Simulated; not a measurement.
# B₂PH+ (quartet): inputs that go wrong

4 inputs are run for B₂PH+ (quartet) as typed; the log has to tell whether the result can be used and what must change.

Method: the settings change from run to run; program: unnamed code, Gaussian basis.

19 further runs of the same task are left out: 1 for a known fault of the program, 6 that didn't finish, 12 set aside as unsound or not needed. Runs told in other sessions of the task aren't counted.

**1. The geometry**

The geometry is a PBE0/def2-TZVP stationary point (not a proven minimum) of the parent state, kept for this charge and spin.

4 atoms, charge 1, spin multiplicity 4.

Atoms are counted from 1 here; the program's logs count them from 0.

Bond lengths: B1–B2 1.551 Å, B1–H4 1.177 Å, B2–P3 1.763 Å. Angles: B2–B1–H4 180.0°, B1–B2–P3 180.0°.

Geometry (Å):

```xyz
4
charge 1, multiplicity 4
B     0.0000    0.0000    0.9222
B     0.0000    0.0000   -0.6292
P     0.0000    0.0000   -2.3921
H     0.0000    0.0000    2.0990
```

**2. Try 1**

The input, in.yaml:

```yaml
crystal:
  periodic: [false, false, false]
  atoms:
    - {symbol: B, position_ang: [0.000000, 0.000000, 0.922225]}
    - {symbol: B, position_ang: [0.000000, 0.000000, -0.629175]}
    - {symbol: P, position_ang: [0.000000, 0.000000, -2.392075]}
    - {symbol: H, position_ang: [0.000000, 0.000000, 2.099025]}
basis:
  gaussian: {orbitals: cc-pVDZ}
total_charge: 1
magnetization: {spin_polarized: false, initial_magnetization: 3}
hamiltonian: {xc: pbe0}
correlation: {active_space: {window: {electrons: 5, orbitals: 5}}}
scf: {omitted_lower_state_checks: [cluster_reference]}
```

Command:

```sh
$ dft run in.yaml --threads 1 --pin off --events-out ev --progress --plain --max-ram 2393MiB
```

The program printed:

```text
Error: invalid value for `correlation.active_space`: it starts from restricted Hartree–Fock orbitals; set hamiltonian.xc: hf without magnetization.spin_polarized
```

Wall time 0.03 s (1 thread of INTEL XEON PLATINUM 8581C at 2.30GHz, shared host).

What is wrong: The run was refused. An active space is asked on a functional's orbitals. Cure: start from Hartree-Fock.

**3. Try 2**

The input, in.yaml:

```yaml
crystal:
  periodic: [false, false, false]
  atoms:
    - {symbol: B, position_ang: [0.000000, 0.000000, 0.922225]}
    - {symbol: B, position_ang: [0.000000, 0.000000, -0.629175]}
    - {symbol: P, position_ang: [0.000000, 0.000000, -2.392075]}
    - {symbol: H, position_ang: [0.000000, 0.000000, 2.099025]}
basis:
  gaussian: {orbitals: cc-pVDZ}
total_charge: 1
magnetization: {spin_polarized: false, initial_magnetization: 3}
hamiltonian: {xc: pbe}
correlation: {active_space: {window: {electrons: 5, orbitals: 5}}}
scf: {lower_state_search: light}
```

The command is unchanged.

The program printed:

```text
Error: invalid value for `correlation.active_space`: it starts from restricted Hartree–Fock orbitals; set hamiltonian.xc: hf without magnetization.spin_polarized
```

Run time: 0.03 s. Hardware: 1 thread of INTEL XEON PLATINUM 8581C at 2.30GHz, shared host.

Diagnosis: The run was refused. An active space is asked on a functional's orbitals. Cure: start from Hartree-Fock.

**4. Try 3**

The input, in.yaml:

```yaml
crystal:
  periodic: [false, false, false]
  atoms:
    - {symbol: B, position_ang: [0.000000, 0.000000, 0.922225]}
    - {symbol: B, position_ang: [0.000000, 0.000000, -0.629175]}
    - {symbol: P, position_ang: [0.000000, 0.000000, -2.392075]}
    - {symbol: H, position_ang: [0.000000, 0.000000, 2.099025]}
basis:
  gaussian: {orbitals: cc-pVDZ}
total_charge: 1
magnetization: {spin_polarized: false, initial_magnetization: 3}
hamiltonian: {xc: pbe}
correlation: {method: fic_mrcisd_q, electrons: outside_noble_gas, active_space: {window: {electrons: 5, orbitals: 5}}}
accuracy: high
```

Launched as before.

The program printed:

```text
Error: invalid value for `correlation.active_space`: it starts from restricted Hartree–Fock orbitals; set hamiltonian.xc: hf without magnetization.spin_polarized
```

It took 0.03 s on 1 thread of INTEL XEON PLATINUM 8581C at 2.30GHz, shared host.

**Diagnosis.** The run was refused. An active space is asked on a functional's orbitals. Cure: start from Hartree-Fock.

**5. Try 4**

The input, in.yaml:

```yaml
crystal:
  periodic: [false, false, false]
  atoms:
    - {symbol: B, position_ang: [0.000000, 0.000000, 0.922225]}
    - {symbol: B, position_ang: [0.000000, 0.000000, -0.629175]}
    - {symbol: P, position_ang: [0.000000, 0.000000, -2.392075]}
    - {symbol: H, position_ang: [0.000000, 0.000000, 2.099025]}
basis:
  gaussian: {orbitals: cc-pVDZ}
total_charge: 1
magnetization: {spin_polarized: false, initial_magnetization: 3}
correlation: {method: fic_mrcisd_q, electrons: outside_noble_gas, active_space: {window: {electrons: 5, orbitals: 5}, states: [{multiplicity: 5, weights: [1, 1, 1, 1, 1, 1, 1, 1, 1, 1, 1, 1, 1, 1, 1, 1, 1, 1, 1, 1, 1, 1, 1, 1, 1, 1, 1, 1, 1, 1]}]}}
scf: {lower_state_search: off}
```

Same command.

The program printed:

```text
Functional definition: HF
  name "HF"
  cite "Fock, Z. Phys. 61, 126 (1930) doi:10.1007/BF01340294"
  parent pbe
  exchange = exact_x
  correlation = 0
these checks for a lower state are left out or cut short: stability, starts, cluster_reference, orbital_swaps, neighbouring_geometries, increment
896 factors; integrals over basis functions are off by at most 2.2e-7 eV
mean field evaluation 1: about -10618.6591 eV, gradient 1.3e1 eV
mean field evaluation 2: about -10618.7571 eV, gradient 1.3e1 eV
mean field evaluation 4: about -10619.8254 eV, gradient 1.6e0 eV
mean field evaluation 8: about -10619.8453 eV, gradient 1.9e-3 eV
mean field -10619.84527293 eV, -390.2721153906 hartree, gradient 1.1e-6 eV, S^2 3.750000; 0 other end points of the search recorded, 0 dependent functions left out
reference -10619.84527293 eV, -390.2721153906 hartree; 14, 11 occupied and 37, 40 virtual orbitals, 896 factors
Error: 5 electrons in 5 orbitals have no state of multiplicity 5
```

Run time: 0.42 s. Hardware: 1 thread of INTEL XEON PLATINUM 8581C at 2.30GHz, shared host.

Diagnosis: The run stopped with an error. The list of states asked for (weights, spin or count) can't be met. Fix: mend what the message names.

**6. How the runs ended**

```tsv
try	level	ended	cause	time
1	CASSCF(5,5)/cc-pVDZ	refused	an active space is asked on a functional's orbitals	0.03 s
2	CASSCF(5,5)/cc-pVDZ	refused	an active space is asked on a functional's orbitals	0.03 s
3	MRCISD+Q(5,5)/cc-pVDZ	refused	an active space is asked on a functional's orbitals	0.03 s
4	MRCISD+Q(5,5)/cc-pVDZ	stopped by an error	the list of states asked for (weights, spin or count) can't be met	0.42 s
```

3 refused, 1 stopped by an error.

Hardware used for the timed run behind this: one thread of Intel Xeon Platinum 8581C. The machine was shared, and the program was a development build.
